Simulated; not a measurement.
# H₃S+ (triplet): correlated methods under varied settings at distance S1–H3 = 2.478 Å

Aim: run H₃S+ (triplet) at one geometry under a spread of methods and options, and see what each costs and gives.

The runs use an electronic-structure code, Gaussian basis; the settings change from run to run.

23 further runs of the same task are left out: 1 for a mislabelled method, 16 that didn't finish, 6 set aside as unsound or not needed.

## (1) The system

The geometry derives from a PBE0/def2-TZVP stationary point (not a proven minimum). One bond is set to the value named and the two fragments are kept rigid.

4 atoms, charge 1, spin multiplicity 3.

Atoms are counted from 1 here; the program's logs count them from 0.

Bond lengths: S1–H2 1.357 Å, S1–H4 1.520 Å. Angles: H2–S1–H4 89.9°.

As a file:

| atom | x (Å) | y (Å) | z (Å) |
| --- | --- | --- | --- |
| S1 | 0.0000 | -0.0391 | -0.0275 |
| H2 | 0.0000 | 1.3183 | -0.0275 |
| H3 | 0.0000 | -0.0360 | 2.4505 |
| H4 | 0.0000 | -0.0372 | -1.5476 |

## (2) HF/def2-SVP

The input, in.yaml:

```yaml
crystal:
  periodic: [false, false, false]
  atoms:
    - {symbol: S, position_ang: [0.000000, -0.039139, -0.027515]}
    - {symbol: H, position_ang: [0.000000, 1.318341, -0.027515]}
    - {symbol: H, position_ang: [0.000000, -0.036023, 2.450483]}
    - {symbol: H, position_ang: [0.000000, -0.037228, -1.547642]}
basis:
  gaussian: {orbitals: def2-SVP}
total_charge: 1
magnetization: {spin_polarized: true, initial_magnetization: 2}
hamiltonian: {xc: hf}
accuracy: high
output: {forces: true, orbitals: {seedname: orbitals}}
```

Launch:

```console
$ dft run in.yaml --threads 1 --pin off --events-out ev --progress --plain --max-ram 2393MiB
```

Standard output:

```text
Functional definition: HF
  name "HF"
  cite "Fock, Z. Phys. 61, 126 (1930) doi:10.1007/BF01340294"
  parent pbe
  exchange = exact_x
  correlation = 0
602 factors; integrals over basis functions are off by at most 9.3e-9 eV
mean field evaluation 1: about -10848.3676 eV, gradient 9.0e0 eV
mean field evaluation 2: about -10848.4193 eV, gradient 8.9e0 eV
mean field evaluation 4: about -10849.4948 eV, gradient 1.1e0 eV
mean field evaluation 8: about -10849.5156 eV, gradient 4.0e-3 eV
mean field -10849.51562262 eV, -398.7123450653 hartree, gradient 2.7e-8 eV, S^2 2.011614; 0 other end points of the search recorded, 0 dependent functions left out
the calculation of the forces begins
reference -10849.51562262 eV, -398.7123450653 hartree; 10, 8 occupied and 23, 25 virtual orbitals, 602 factors
Total energy: -10849.51562262 eV, -398.7123450653 hartree
Atom 0 at     0.000000    -0.039139    -0.027515 Å, force     0.000000     0.438387    -3.746093 eV/Å
Atom 1 at     0.000000     1.318341    -0.027515 Å, force     0.000000    -0.188523     0.331522 eV/Å
Atom 2 at     0.000000    -0.036023     2.450483 Å, force    -0.000000     0.019300     0.357523 eV/Å
Atom 3 at     0.000000    -0.037228    -1.547642 Å, force     0.000000    -0.269164     3.057047 eV/Å
Dipole moment:    -0.000000     0.259714    -0.379361 e Å
```

It took 0.89 s on 1 thread of AMD EPYC, shared host.

From the report: ⟨S²⟩ of the determinant 2.012 (pure triplet: 2.00).

## (3) HF/STO-3G

Edit in.yaml of step 2 so:

```diff
@@ -8,3 +8,3 @@
 basis:
-  gaussian: {orbitals: def2-SVP}
+  gaussian: {orbitals: STO-3G}
 total_charge: 1
@@ -12,3 +12,2 @@
 hamiltonian: {xc: hf}
-accuracy: high
-output: {forces: true, orbitals: {seedname: orbitals}}
+output: {orbitals: {seedname: orbitals}}
```

Same command.

Standard output:

```text
Functional definition: HF
  name "HF"
  cite "Fock, Z. Phys. 61, 126 (1930) doi:10.1007/BF01340294"
  parent pbe
  exchange = exact_x
  correlation = 0
129 factors; integrals over basis functions are off by at most 2.0e-5 eV
mean field evaluation 1: about -10734.7430 eV, gradient 5.8e0 eV
mean field evaluation 2: about -10734.7584 eV, gradient 5.8e0 eV
mean field evaluation 4: about -10735.2180 eV, gradient 4.5e-1 eV
mean field evaluation 8: about -10735.2257 eV, gradient 6.0e-3 eV
mean field -10735.22573176 eV, -394.5122690449 hartree, gradient 2.5e-5 eV, S^2 2.011205; 0 other end points of the search recorded, 0 dependent functions left out
reference -10735.22573176 eV, -394.5122690449 hartree; 10, 8 occupied and 2, 4 virtual orbitals, 129 factors
Total energy: -10735.22573176 eV, -394.5122690449 hartree
```

Wall time 0.16 s (1 thread of AMD EPYC, shared host).

From the report: ⟨S²⟩ of the determinant 2.011 (pure triplet: 2.00).

## (4) BCCD on UHF/cc-pVDZ

Edit in.yaml of step 3 so:

```diff
@@ -8,6 +8,7 @@
 basis:
-  gaussian: {orbitals: STO-3G}
+  gaussian: {orbitals: cc-pVDZ, point_charges: [{charge: -0.50, position_ang: [4.687, 0.106, -0.321]}]}
 total_charge: 1
 magnetization: {spin_polarized: true, initial_magnetization: 2}
-hamiltonian: {xc: hf}
-output: {orbitals: {seedname: orbitals}}
+hamiltonian: {pseudopotentials: {relativity: scalar}}
+correlation: {method: bccd, electrons: outside_noble_gas}
+output: {forces: true}
```

Same command.

Standard output (excerpt; [...] marks lines left out):

```text
Functional definition: HF
  name "HF"
  cite "Fock, Z. Phys. 61, 126 (1930) doi:10.1007/BF01340294"
  parent pbe
[...]
326 factors; integrals over basis functions are off by at most 1.4e-3 eV
[...]
mean field -10880.64919206 eV, -399.8564826393 hartree, gradient 1.3e-6 eV, S^2 2.011992; 1 other end points of the search recorded, 0 dependent functions left out
determinant -10880.64919206 eV, -399.8564826393 hartree, with singles and doubles -10884.59899255 eV, -400.0016351299 hartree
determinant -10877.45769015 eV, -399.7391971074 hartree, with singles and doubles -10881.39809899 eV, -399.8840044615 hartree
5 core orbitals not correlated: weight in the atoms' cores, before any rotation towards them, 1.000 or more for the frozen orbitals, at most 0.000 for the correlated occupied ones
reference -10880.64919206 eV, -399.8564826393 hartree; 5, 3 occupied and 23, 25 virtual orbitals, 326 factors
second order -3.23540612 eV of doubles, -0.00000000 eV of singles
cycle   1  -3.94787138 eV  change    1.9e-3 eV  update   1.3e-3
[...]
cycle   9  -3.94792440 eV  change    9.0e-7 eV  update   1.3e-6
[...]
Total energy: -10884.59711646 eV, -400.0015661849 hartree
Relativity: scalar
Atom 0 at     0.000000    -0.039139    -0.027515 Å, force     0.184477    -0.198489    -2.941892 eV/Å
Atom 1 at     0.000000     1.318341    -0.027515 Å, force     0.062984     0.304851     0.174845 eV/Å
Atom 2 at     0.000000    -0.036023     2.450483 Å, force     0.005221     0.017801     0.281889 eV/Å
Atom 3 at     0.000000    -0.037228    -1.547642 Å, force     0.062879    -0.132662     2.483032 eV/Å
Dipole moment:     0.028599     0.227755    -0.331358 e Å
```

Run time: 3.8 s. Hardware: 1 thread of AMD EPYC, shared host.

From the report: ⟨S²⟩ of the determinant 2.012 (pure triplet: 2.00); correlation -3.9479 eV; largest double amplitude 0.05.

## (5) BCCD on ROHF/cc-pVDZ

The input, in.yaml:

```yaml
crystal:
  periodic: [false, false, false]
  atoms:
    - {symbol: S, position_ang: [0.000000, -0.039139, -0.027515]}
    - {symbol: H, position_ang: [0.000000, 1.318341, -0.027515]}
    - {symbol: H, position_ang: [0.000000, -0.036023, 2.450483]}
    - {symbol: H, position_ang: [0.000000, -0.037228, -1.547642]}
basis:
  gaussian: {orbitals: cc-pVDZ, point_charges: [{charge: 1.00, position_ang: [4.050, 0.811, -0.627]}]}
total_charge: 1
magnetization: {spin_polarized: false, initial_magnetization: 2}
correlation: {method: bccd, electrons: outside_noble_gas}
output: {forces: true}
```

Launched as before.

Standard output (excerpt; [...] marks lines left out):

```text
Functional definition: HF
  name "HF"
  cite "Fock, Z. Phys. 61, 126 (1930) doi:10.1007/BF01340294"
  parent pbe
[...]
326 factors; integrals over basis functions are off by at most 1.4e-3 eV
[...]
mean field -10849.45559545 eV, -398.7101391077 hartree, gradient 8.4e-6 eV, S^2 2.000000; 1 other end points of the search recorded, 0 dependent functions left out
[...]
determinant -10849.45559545 eV, -398.7101391077 hartree, with singles and doubles -10853.54042576 eV, -398.8602538527 hartree
determinant -10846.44878966 eV, -398.5996410330 hartree, with singles and doubles -10850.57591221 eV, -398.7513099894 hartree
5 core orbitals not correlated: weight in the atoms' cores, before any rotation towards them, 1.000 or more for the frozen orbitals, at most 0.000 for the correlated occupied ones
reference -10849.45559545 eV, -398.7101391077 hartree; 5, 3 occupied and 23, 25 virtual orbitals, 326 factors
second order -3.30050274 eV of doubles, -0.08493869 eV of singles
cycle   1  -4.08639504 eV  change   -1.6e-3 eV  update   1.8e-3
[...]
cycle  11  -4.08539227 eV  change   -1.4e-7 eV  update   8.9e-7
[...]
Total energy: -10853.54098772 eV, -398.8602745044 hartree
Atom 0 at     0.000000    -0.039139    -0.027515 Å, force    -0.419524    -0.347554    -2.767177 eV/Å
Atom 1 at     0.000000     1.318341    -0.027515 Å, force    -0.171168     0.383415     0.199874 eV/Å
Atom 2 at     0.000000    -0.036023     2.450483 Å, force    -0.012618     0.019002     0.261794 eV/Å
Atom 3 at     0.000000    -0.037228    -1.547642 Å, force    -0.157930    -0.157199     2.366632 eV/Å
Dipole moment:    -0.070073     0.215227    -0.303659 e Å
```

It took 3.8 s on 1 thread of AMD EPYC, shared host.

From the report: correlation -4.0854 eV; largest double amplitude 0.06.

## (6) CISDT/STO-3G

Edit in.yaml of step 5 so:

```diff
@@ -8,6 +8,7 @@
 basis:
-  gaussian: {orbitals: cc-pVDZ, point_charges: [{charge: 1.00, position_ang: [4.050, 0.811, -0.627]}]}
+  gaussian: {orbitals: STO-3G}
 total_charge: 1
 magnetization: {spin_polarized: false, initial_magnetization: 2}
-correlation: {method: bccd, electrons: outside_noble_gas}
+hamiltonian: {pseudopotentials: {relativity: none}}
+correlation: {active_space: {ras: {orbitals: [3, 2, 2], electrons: 8, max_holes: 3, max_particles: 3}, fixed_orbitals: true}}
 output: {forces: true}
```

Launched as before.

Standard output (excerpt; [...] marks lines left out):

```text
Functional definition: HF
  name "HF"
  cite "Fock, Z. Phys. 61, 126 (1930) doi:10.1007/BF01340294"
  parent pbe
[...]
129 factors; integrals over basis functions are off by at most 2.0e-5 eV
[...]
mean field -10735.18061081 eV, -394.5106108805 hartree, gradient 5.6e-6 eV, S^2 2.000000; 0 other end points of the search recorded, 0 dependent functions left out
reference -10735.18061081 eV, -394.5106108805 hartree; 10, 8 occupied and 2, 4 virtual orbitals, 129 factors
state -10736.56979297 eV, -394.5616623834 hartree
[...]
Total energy: -10736.56979297 eV, -394.5616623834 hartree
Atom 0 at     0.000000    -0.039139    -0.027515 Å, force    -0.000000    -1.087536    -3.139866 eV/Å
Atom 1 at     0.000000     1.318341    -0.027515 Å, force     0.000000     1.268212     0.220925 eV/Å
Atom 2 at     0.000000    -0.036023     2.450483 Å, force    -0.000000     0.007817     0.354643 eV/Å
Atom 3 at     0.000000    -0.037228    -1.547642 Å, force    -0.000000    -0.188493     2.564297 eV/Å
Dipole moment:     0.000000     0.257205    -0.403516 e Å
```

Wall time 0.31 s (1 thread of AMD EPYC, shared host).

From the report: 504 determinants.

## (7) CCSD(T) on UHF/6-31G

The input, in.yaml:

```yaml
crystal:
  periodic: [false, false, false]
  atoms:
    - {symbol: S, position_ang: [0.000000, -0.039139, -0.027515]}
    - {symbol: H, position_ang: [0.000000, 1.318341, -0.027515]}
    - {symbol: H, position_ang: [0.000000, -0.036023, 2.450483]}
    - {symbol: H, position_ang: [0.000000, -0.037228, -1.547642]}
basis:
  gaussian: {orbitals: 6-31G}
total_charge: 1
magnetization: {spin_polarized: true, initial_magnetization: 2}
correlation: {method: ccsd_t, electrons: all}
scf: {lower_state_search: off}
```

The command is unchanged.

Standard output (excerpt; [...] marks lines left out):

```text
Functional definition: HF
  name "HF"
  cite "Fock, Z. Phys. 61, 126 (1930) doi:10.1007/BF01340294"
  parent pbe
[...]
236 factors; integrals over basis functions are off by at most 3.3e-4 eV
[...]
mean field -10850.82644582 eV, -398.7605169295 hartree, gradient 2.5e-6 eV, S^2 2.007439; 0 other end points of the search recorded, 0 dependent functions left out
reference -10850.82644582 eV, -398.7605169295 hartree; 10, 8 occupied and 9, 11 virtual orbitals, 236 factors
second order -1.44275938 eV of doubles, -0.00000000 eV of singles
cycle   1  -1.73602213 eV  change   -2.9e-1 eV  update   4.9e-2
[...]
cycle  10  -1.91731813 eV  change   -9.5e-6 eV  update   1.4e-5
perturbative correction -0.01593330 eV, -0.0005855380 hartree
Total energy: -10852.75969725 eV, -398.8315626093 hartree
Checks for a lower state left out: stability, starts, cluster_reference, orbital_swaps, neighbouring_geometries, increment
```

It took 1.1 s on 1 thread of AMD EPYC, shared host.

From the report: ⟨S²⟩ of the determinant 2.007 (pure triplet: 2.00); correlation -1.9333 eV; T1 0.007; largest double amplitude 0.06.

## (8) CCSDT on UHF/cc-pVDZ

Edit in.yaml of step 7 so:

```diff
@@ -8,6 +8,6 @@
 basis:
-  gaussian: {orbitals: 6-31G}
+  gaussian: {orbitals: cc-pVDZ}
 total_charge: 1
 magnetization: {spin_polarized: true, initial_magnetization: 2}
-correlation: {method: ccsd_t, electrons: all}
-scf: {lower_state_search: off}
+correlation: {method: ccsdt, electrons: outside_noble_gas}
+scf: {lower_state_search: light}
```

The command is unchanged.

Standard output (excerpt; [...] marks lines left out):

```text
Functional definition: HF
  name "HF"
  cite "Fock, Z. Phys. 61, 126 (1930) doi:10.1007/BF01340294"
  parent pbe
[...]
607 factors; integrals over basis functions are off by at most 2.4e-7 eV
[...]
mean field -10852.99454782 eV, -398.8401932084 hartree, gradient 1.3e-6 eV, S^2 2.012069; 1 other end points of the search recorded, 0 dependent functions left out
determinant -10852.99454782 eV, -398.8401932084 hartree, with singles and doubles -10856.94176532 eV, -398.9852507761 hartree
determinant -10849.87791771 eV, -398.7256591643 hartree, with singles and doubles -10853.81567728 eV, -398.8703691594 hartree
5 core orbitals not correlated: weight in the atoms' cores, before any rotation towards them, 1.000 or more for the frozen orbitals, at most 0.000 for the correlated occupied ones
reference -10852.99454782 eV, -398.8401932084 hartree; 5, 3 occupied and 23, 25 virtual orbitals, 607 factors
second order -3.23315744 eV of doubles, -0.00000000 eV of singles
cycle   1  -3.74262813 eV  change   -5.1e-1 eV  update   5.5e-2
[...]
cycle  16  -4.04995308 eV  change   -7.7e-7 eV  update   3.5e-7
Total energy: -10857.04450090 eV, -398.9890262390 hartree
```

Run time: 6.5 s. Hardware: 1 thread of AMD EPYC, shared host.

From the report: ⟨S²⟩ of the determinant 2.012 (pure triplet: 2.00); correlation -4.0500 eV; T1 0.011; largest double amplitude 0.05.

## (9) CCSD/def2-SVPD

The input, in.yaml:

```yaml
crystal:
  periodic: [false, false, false]
  atoms:
    - {symbol: S, position_ang: [0.000000, -0.039139, -0.027515]}
    - {symbol: H, position_ang: [0.000000, 1.318341, -0.027515]}
    - {symbol: H, position_ang: [0.000000, -0.036023, 2.450483]}
    - {symbol: H, position_ang: [0.000000, -0.037228, -1.547642]}
basis:
  gaussian: {orbitals: def2-SVPD}
total_charge: 1
magnetization: {spin_polarized: false, initial_magnetization: 2}
hamiltonian: {xc: {name: PBE}}
correlation: {method: ccsd, electrons: outside_noble_gas}
```

Same command.

Standard output (excerpt; [...] marks lines left out):

```text
Functional definition: PBE
  name "PBE"
  cite "Perdew, Burke & Ernzerhof, Phys. Rev. Lett. 77, 3865 (1996) doi:10.1103/PhysRevLett.77.3865"
  parent pbe
[...]
486 factors; integrals over basis functions are off by at most 1.5e-3 eV
[...]
mean field -10862.95762275 eV, -399.2063294590 hartree, gradient 5.9e-7 eV, S^2 2.000000; 0 other end points of the search recorded, 0 dependent functions left out
5 core orbitals not correlated: weight in the atoms' cores, before any rotation towards them, 1.000 or more for the frozen orbitals, at most 0.000 for the correlated occupied ones
reference -10849.14298481 eV, -398.6986508784 hartree; 5, 3 occupied and 41, 43 virtual orbitals, 486 factors
second order -3.61852193 eV of doubles, -0.31098295 eV of singles
cycle   1  -4.37499009 eV  change   -4.5e-1 eV  update   4.9e-2
[...]
cycle  10  -4.55576567 eV  change   -4.0e-6 eV  update   7.9e-6
Total energy: -10853.69875047 eV, -398.8660721787 hartree
```

Run time: 3.5 s. Hardware: 1 thread of AMD EPYC, shared host.

From the report: correlation -4.5558 eV; T1 0.033; largest double amplitude 0.04. The orbitals are Kohn-Sham ones, so correlation energy and T1 don't compare with those on Hartree-Fock orbitals.

## (10) HF/cc-pVDZ

The input, in.yaml:

```yaml
crystal:
  periodic: [false, false, false]
  atoms:
    - {symbol: S, position_ang: [0.000000, -0.039139, -0.027515]}
    - {symbol: H, position_ang: [0.000000, 1.318341, -0.027515]}
    - {symbol: H, position_ang: [0.000000, -0.036023, 2.450483]}
    - {symbol: H, position_ang: [0.000000, -0.037228, -1.547642]}
basis:
  gaussian: {orbitals: cc-pVDZ}
total_charge: 1
magnetization: {spin_polarized: true, initial_magnetization: 2}
hamiltonian: {xc: hf}
scf: {lower_state_search: full}
output: {forces: true, orbitals: {seedname: orbitals}}
```

Launched as before.

Standard output (excerpt; [...] marks lines left out):

```text
Functional definition: HF
  name "HF"
  cite "Fock, Z. Phys. 61, 126 (1930) doi:10.1007/BF01340294"
  parent pbe
[...]
326 factors; integrals over basis functions are off by at most 1.4e-3 eV
[...]
mean field -10852.99449940 eV, -398.8401914291 hartree, gradient 3.1e-5 eV, S^2 2.012069; 7 other end points of the search recorded, 0 dependent functions left out
[...]
reference -10852.99449940 eV, -398.8401914291 hartree; 10, 8 occupied and 23, 25 virtual orbitals, 326 factors
Total energy: -10852.99449940 eV, -398.8401914291 hartree
Atom 0 at     0.000000    -0.039139    -0.027515 Å, force    -0.000000     0.317052    -3.666166 eV/Å
Atom 1 at     0.000000     1.318341    -0.027515 Å, force    -0.000000    -0.080496     0.317862 eV/Å
Atom 2 at     0.000000    -0.036023     2.450483 Å, force    -0.000000     0.019695     0.373018 eV/Å
Atom 3 at     0.000000    -0.037228    -1.547642 Å, force    -0.000000    -0.256251     2.975286 eV/Å
Dipole moment:    -0.000000     0.247192    -0.360575 e Å
```

Wall time 1.4 s (1 thread of AMD EPYC, shared host).

From the report: ⟨S²⟩ of the determinant 2.012 (pure triplet: 2.00).

## (11) The runs in one table

Where basis and cores are those of an earlier UCCSDT(Q)/cc-pVDZ run (-10857.0487 eV), and the state is the same kind, the miss against it is given.

| level | correlated | functions | energy (eV) | from UCCSDT(Q) (meV) | time |
| --- | --- | --- | --- | --- | --- |
| HF/def2-SVP |  | 33 | -10849.5156 |  | 0.89 s |
| HF/STO-3G |  | 12 | -10735.2257 |  | 0.16 s |
| BCCD on UHF/cc-pVDZ (beside a point charge, relativity set) | outside noble gas | 33 | -10884.5971 |  | 3.8 s |
| BCCD on ROHF/cc-pVDZ (beside a point charge) | outside noble gas | 33 | -10853.5410 |  | 3.8 s |
| CISDT/STO-3G | outside noble gas | 12 | -10736.5698 |  | 0.31 s |
| CCSD(T) on UHF/6-31G | all | 19 | -10852.7597 |  | 1.1 s |
| CCSDT on UHF/cc-pVDZ | outside noble gas | 33 | -10857.0445 | 4.2 | 6.5 s |
| CCSD/def2-SVPD (on PBE orbitals) | outside noble gas | 51 | -10853.6988 |  | 3.5 s |
| HF/cc-pVDZ |  | 33 | -10852.9945 | 4054.2 | 1.4 s |

## (12) Results

```
quantity                        value
    runs                            9
quickest            HF/STO-3G, 0.16 s
 slowest  CCSDT on UHF/cc-pVDZ, 6.5 s
```

What this shows: Total energies in different bases, with other cores or another treatment of relativity can't be set against each other. CCSDT on UHF/cc-pVDZ took 41 times as long as HF/STO-3G; the jobs differ in more than the method. Hartree-Fock, CASSCF and CASCI lack dynamic correlation by design.
